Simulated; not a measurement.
**NO+ (triplet): correlated methods under varied settings**

Aim: run NO+ (triplet) at one geometry under a spread of methods and options, and see what each costs and gives.

Computed with an electronic-structure code, Gaussian basis. Level: the settings change from run to run.

9 further runs of the same task are left out: 2 that didn't finish, 7 set aside as unsound or not needed. Runs told in other sessions of the task aren't counted.

## 1. The geometry

The geometry is a PBE0/def2-TZVP stationary point (not a proven minimum).

2 atoms, charge 1, spin multiplicity 3.

Atoms are counted from 1 here; the program's logs count them from 0.

Bond lengths: N1–O2 1.268 Å.

## 2. BCCD(T) on ROHF/6-31G

in.yaml

```yaml
crystal:
  periodic: [false, false, false]
  atoms:
    - {symbol: N, position_ang: [0.000000, 0.000000, 0.000000]}
    - {symbol: O, position_ang: [0.000000, 0.000000, 1.267900]}
basis:
  gaussian: {orbitals: 6-31G}
total_charge: 1
magnetization: {spin_polarized: false, initial_magnetization: 2}
correlation: {method: bccd_t, electrons: outside_noble_gas, diis_vectors: 1}
```

Command:

```console
$ dft run in.yaml --threads 1 --pin off --events-out ev --progress --plain --max-ram 2393MiB
```

Standard output (excerpt; [...] marks lines left out):

```text
Functional definition: HF
  name "HF"
  cite "Fock, Z. Phys. 61, 126 (1930) doi:10.1007/BF01340294"
  parent pbe
[...]
212 factors; integrals over basis functions are off by at most 8.9e-5 eV
[...]
mean field -3500.44008654 eV, -128.6388004969 hartree, gradient 1.7e-6 eV, S^2 2.000000; 11 other end points of the search recorded, 0 dependent functions left out
[...]
determinant -3500.44008654 eV, -128.6388004969 hartree, with singles and doubles -3505.74325032 eV, -128.8336881712 hartree
determinant -3499.52676931 eV, -128.6052367078 hartree, with singles and doubles -3504.69702529 eV, -128.7952401104 hartree
determinant -3498.38740328 eV, -128.5633657786 hartree, with singles and doubles -3505.42251195 eV, -128.8219012535 hartree
determinant -3500.44008654 eV, -128.6388004969 hartree, with singles and doubles -3505.85150257 eV, -128.8376663679 hartree
determinant -3498.38740328 eV, -128.5633657786 hartree, with singles and doubles -3505.42352372 eV, -128.8219384354 hartree
2 core orbitals not correlated: weight in the atoms' cores, before any rotation towards them, 1.000 or more for the frozen orbitals, at most 0.000 for the correlated occupied ones
reference -3500.44008654 eV, -128.6388004969 hartree; 6, 4 occupied and 10, 12 virtual orbitals, 212 factors
second order -4.70701773 eV of doubles, -0.03841716 eV of singles
cycle   1  -5.36943239 eV  change    4.2e-2 eV  update   3.7e-2
[...]
cycle   5  -5.39667457 eV  change   -1.7e-6 eV  update   9.2e-7
perturbative correction -0.41797898 eV, -0.0153604442 hartree
WARN: the results are in doubt because among natural orbitals full CI differs from the method by -0.164 eV
Total energy: -3506.25474009 eV, -128.8524850734 hartree
In doubt: among natural orbitals full CI differs from the method by -0.164 eV
```

It took 1.8 s on 1 thread of Arm Neoverse V1, shared host.

From the report: correlation -5.8147 eV; largest double amplitude 0.32. Mind the lines of doubt at the end of the log.

## 3. MRCISD+Q(relaxed)(2,5)/6-31G

Changes to in.yaml since step 2:

```diff
@@ -9,2 +9,2 @@
 magnetization: {spin_polarized: false, initial_magnetization: 2}
-correlation: {method: bccd_t, electrons: outside_noble_gas, diis_vectors: 1}
+correlation: {method: fic_mrcisd_q_relaxed, electrons: all, active_space: {window: {electrons: 2, orbitals: 5}, states: [{multiplicity: 3, weights: [1, 0.5]}], root: 0}}
```

The command is unchanged.

Standard output (excerpt; [...] marks lines left out):

```text
Functional definition: HF
  name "HF"
  cite "Fock, Z. Phys. 61, 126 (1930) doi:10.1007/BF01340294"
  parent pbe
[...]
341 factors; integrals over basis functions are off by at most 2.6e-8 eV
[...]
mean field -3500.44013130 eV, -128.6388021417 hartree, gradient 1.7e-6 eV, S^2 2.000000; 11 other end points of the search recorded, 0 dependent functions left out
reference -3500.44013130 eV, -128.6388021417 hartree; 8, 6 occupied and 10, 12 virtual orbitals, 341 factors
state -3500.43432931 eV, -128.6385889225 hartree
state -3499.57277338 eV, -128.6069273262 hartree
contracted CI cycle   1: correlation 0.00000000 eV, 0.0000000000 hartree, residual 2.04e1 eV
contracted CI cycle   2: correlation -4.50598258 eV, -0.1655918056 hartree, residual 4.47e0 eV
contracted CI cycle   3: correlation -4.95020296 eV, -0.1819166034 hartree, residual 2.26e0 eV
[...]
contracted CI cycle   6: correlation -4.91468611 eV, -0.1806113832 hartree, residual 2.06e-1 eV
contracted CI cycle   7: correlation -4.91565467 eV, -0.1806469772 hartree, residual 1.22e-1 eV
contracted CI cycle   8: correlation -4.91599071 eV, -0.1806593262 hartree, residual 6.28e-2 eV
contracted CI cycle   9: correlation -4.91608395 eV, -0.1806627528 hartree, residual 3.76e-2 eV
contracted CI cycle  10: correlation -4.91611684 eV, -0.1806639617 hartree, residual 2.00e-2 eV
contracted CI cycle  11: correlation -4.91612472 eV, -0.1806642513 hartree, residual 9.37e-3 eV
contracted CI cycle  12: correlation -4.91612612 eV, -0.1806643028 hartree, residual 3.82e-3 eV
contracted CI cycle  13: correlation -4.91612637 eV, -0.1806643119 hartree, residual 1.86e-3 eV
contracted CI cycle  14: correlation -4.91612644 eV, -0.1806643144 hartree, residual 9.75e-4 eV
state -3499.57277338 eV, -128.6069273262 hartree; corrected -3504.94427749 eV, -128.8043264612 hartree
Total energy: -3506.23303487 eV, -128.8516874212 hartree
```

Wall time 1.2 s (1 thread of Arm Neoverse V1, shared host).

From the report: 25 determinants; active occupations (of the averaged states) 1.00, 0.67, 0.33, 0.00, 0.00.

## 4. CASCI(2,4)/STO-3G

in.yaml

```yaml
crystal:
  periodic: [false, false, false]
  atoms:
    - {symbol: N, position_ang: [0.000000, 0.000000, 0.000000]}
    - {symbol: O, position_ang: [0.000000, 0.000000, 1.267900]}
basis:
  gaussian: {orbitals: STO-3G}
total_charge: 1
magnetization: {spin_polarized: false, initial_magnetization: 2}
hamiltonian: {pseudopotentials: {relativity: scalar}}
correlation: {active_space: {window: {electrons: 2, orbitals: 4}, fixed_orbitals: true}}
```

The command is unchanged.

Standard output (excerpt; [...] marks lines left out):

```text
Functional definition: HF
  name "HF"
  cite "Fock, Z. Phys. 61, 126 (1930) doi:10.1007/BF01340294"
  parent pbe
[...]
136 factors; integrals over basis functions are off by at most 8.7e-6 eV
[...]
mean field -3460.11229451 eV, -127.1567814750 hartree, gradient 7.8e-7 eV, S^2 2.000000; 12 other end points of the search recorded, 0 dependent functions left out
reference -3460.11229451 eV, -127.1567814750 hartree; 8, 6 occupied and 2, 4 virtual orbitals, 136 factors
state -3460.11229451 eV, -127.1567814750 hartree
Total energy: -3460.11229451 eV, -127.1567814750 hartree
Relativity: scalar
```

Run time: 0.15 s. Hardware: 1 thread of Arm Neoverse V1, shared host.

From the report: 6 determinants; active occupations 1.00, 1.00, 0.00, 0.00. With so small a space the active step adds no correlation: the energy is the mean field's.

## 5. CCSDT/6-31G

in.yaml

```yaml
crystal:
  periodic: [false, false, false]
  atoms:
    - {symbol: N, position_ang: [0.000000, 0.000000, 0.000000]}
    - {symbol: O, position_ang: [0.000000, 0.000000, 1.267900]}
basis:
  gaussian: {orbitals: 6-31G}
total_charge: 1
magnetization: {spin_polarized: false, initial_magnetization: 2}
hamiltonian: {xc: {name: B3LYP}}
correlation: {method: ccsdt, electrons: valence, diis_vectors: 2}
scf: {lower_state_search: light}
```

Launched as before.

Standard output (excerpt; [...] marks lines left out):

```text
Functional definition: B3LYP
  name "B3LYP"
  cite "Stephens, Devlin, Chabalowski & Frisch, J. Phys. Chem. 98, 11623 (1994) doi:10.1021/j100096a001"
  cite "Becke, Phys. Rev. A 38, 3098 (1988) doi:10.1103/PhysRevA.38.3098"
  cite "Lee, Yang & Parr, Phys. Rev. B 37, 785 (1988) doi:10.1103/PhysRevB.37.785"
  cite "Vosko, Wilk & Nusair, Can. J. Phys. 58, 1200 (1980) doi:10.1139/p80-159"
[...]
341 factors; integrals over basis functions are off by at most 2.6e-8 eV
[...]
mean field -3516.74096271 eV, -129.2378466470 hartree, gradient 8.5e-7 eV, S^2 2.000000; 5 other end points of the search recorded, 0 dependent functions left out
[...]
unrestricted determinant -3500.23923782 eV, -128.6314194427 hartree, S^2 2.7128
2 core orbitals not correlated: weight in the atoms' cores, before any rotation towards them, 1.000 or more for the frozen orbitals, at most 0.000 for the correlated occupied ones
reference -3500.09897642 eV, -128.6262649311 hartree; 6, 4 occupied and 10, 12 virtual orbitals, 341 factors
second order -5.32587835 eV of doubles, -0.28944257 eV of singles
cycle   1  -5.04973994 eV  change    5.5e-1 eV  update   1.3e-1
[...]
cycle  50  -6.44224324 eV  change    1.3e-7 eV  update   7.3e-8
WARN: these amplitudes may be one of several solutions (largest doubles amplitude 0.93, level shift 0.00 eV)
Total energy: -3506.54121966 eV, -128.8630130035 hartree
```

Wall time 3.1 s (1 thread of Arm Neoverse V1, shared host).

From the report: correlation -6.4422 eV; T1 0.016; largest double amplitude 0.93. The orbitals are Kohn-Sham ones, so correlation energy and T1 don't compare with those on Hartree-Fock orbitals. The report flags that the cluster equations may have other roots.

## 6. NEVPT4(SD)(6,5)/6-31G

in.yaml

```yaml
crystal:
  periodic: [false, false, false]
  atoms:
    - {symbol: N, position_ang: [0.000000, 0.000000, 0.000000]}
    - {symbol: O, position_ang: [0.000000, 0.000000, 1.267900]}
basis:
  gaussian: {orbitals: 6-31G, point_charges: [{charge: 1.00, position_ang: [3.961, -0.764, -0.158]}]}
total_charge: 1
magnetization: {spin_polarized: false, initial_magnetization: 2}
correlation: {method: fic_nevpt4_sd, electrons: outside_noble_gas, active_space: {window: {electrons: 6, orbitals: 5}}}
accuracy: high
```

Launched as before.

Standard output (excerpt; [...] marks lines left out):

```text
Functional definition: HF
  name "HF"
  cite "Fock, Z. Phys. 61, 126 (1930) doi:10.1007/BF01340294"
  parent pbe
[...]
355 factors; integrals over basis functions are off by at most 3.6e-9 eV
[...]
mean field -3496.93243489 eV, -128.5098966763 hartree, gradient 2.6e-8 eV, S^2 2.000000; 10 other end points of the search recorded, 0 dependent functions left out
reference -3496.93243489 eV, -128.5098966763 hartree; 8, 6 occupied and 10, 12 virtual orbitals, 355 factors
state -3498.90160291 eV, -128.5822622661 hartree
state -3498.90160291 eV, -128.5822622661 hartree; corrected -3502.92596191 eV, -128.7301547315 hartree
Total energy: -3502.92596191 eV, -128.7301547315 hartree
```

It took 0.72 s on 1 thread of Arm Neoverse V1, shared host.

From the report: 100 determinants; active occupations 1.99, 1.42, 1.41, 0.59, 0.58.

## 7. CASCI(6,4)/def2-SVP

in.yaml

```yaml
crystal:
  periodic: [false, false, false]
  atoms:
    - {symbol: N, position_ang: [0.000000, 0.000000, 0.000000]}
    - {symbol: O, position_ang: [0.000000, 0.000000, 1.267900]}
basis:
  gaussian: {orbitals: def2-SVP}
total_charge: 1
magnetization: {spin_polarized: false, initial_magnetization: 2}
correlation: {active_space: {window: {electrons: 6, orbitals: 4}, fixed_orbitals: true}}
```

Same command.

Standard output:

```text
Functional definition: HF
  name "HF"
  cite "Fock, Z. Phys. 61, 126 (1930) doi:10.1007/BF01340294"
  parent pbe
  exchange = exact_x
  correlation = 0
272 factors; integrals over basis functions are off by at most 1.3e-3 eV
mean field evaluation 1: about -3492.9987 eV, gradient 3.8e1 eV
mean field evaluation 2: about -3493.0014 eV, gradient 3.8e1 eV
mean field evaluation 4: about -3496.6002 eV, gradient 3.1e0 eV
mean field evaluation 8: about -3496.8811 eV, gradient 7.0e-1 eV
mean field evaluation 16: about -3496.9457 eV, gradient 1.4e0 eV
mean field evaluation 32: about -3499.2204 eV, gradient 3.1e-5 eV
mean field evaluation 64: about -3498.1937 eV, gradient 2.0e0 eV
mean field evaluation 96: about -3497.0592 eV, gradient 1.3e1 eV
mean field evaluation 128: about -3499.2204 eV, gradient 6.0e-2 eV
mean field -3499.22039682 eV, -128.5939777265 hartree, gradient 1.8e-6 eV, S^2 2.000000; 11 other end points of the search recorded, 0 dependent functions left out
reference -3499.22039682 eV, -128.5939777265 hartree; 8, 6 occupied and 20, 22 virtual orbitals, 272 factors
state -3499.22039682 eV, -128.5939777265 hartree
Total energy: -3499.22039682 eV, -128.5939777265 hartree
```

Run time: 0.39 s. Hardware: 1 thread of Arm Neoverse V1, shared host.

From the report: 6 determinants; active occupations 2.00, 2.00, 1.00, 1.00. With so small a space the active step adds no correlation: the energy is the mean field's.

## 8. All runs side by side

Where basis and cores are those of an earlier FCI/6-31G run (-3506.6169 eV), and the records show the same count of frozen orbitals and kind of state, the miss against it is given; a blank cell means that this couldn't be shown. † marks a result that the program doubts.

| level | correlated | functions | energy (eV) | from FCI (meV) | time |
| --- | --- | --- | --- | --- | --- |
| BCCD(T) on ROHF/6-31G † | outside noble gas | 18 | -3506.2547 | 362.2 | 1.8 s |
| MRCISD+Q(relaxed)(2,5)/6-31G (lowest root of an average) | all | 18 | -3506.2330 |  | 1.2 s |
| CASCI(2,4)/STO-3G (relativity set) |  | 10 | -3460.1123 |  | 0.15 s |
| CCSDT/6-31G (on B3LYP orbitals) † | valence | 18 | -3506.5412 | 75.7 | 3.1 s |
| NEVPT4(SD)(6,5)/6-31G (beside a point charge) | outside noble gas | 18 | -3502.9260 |  | 0.72 s |
| CASCI(6,4)/def2-SVP |  | 28 | -3499.2204 |  | 0.39 s |

## 9. Summary of results

| quantity | value |
| --- | --- |
| runs | 6 |
| quickest | CASCI(2,4)/STO-3G (relativity set), 0.15 s |
| slowest | CCSDT/6-31G (on B3LYP orbitals) †, 3.1 s |

**Reading.** Total energies in different bases, with other cores or another treatment of relativity can't be set against each other. CCSDT/6-31G (on B3LYP orbitals) † took 21 times as long as CASCI(2,4)/STO-3G (relativity set); the jobs differ in more than the method. Among the correlated runs with a miss given, it spans +76 to +362 meV. Cores frozen from Kohn-Sham orbitals shift the total energy.
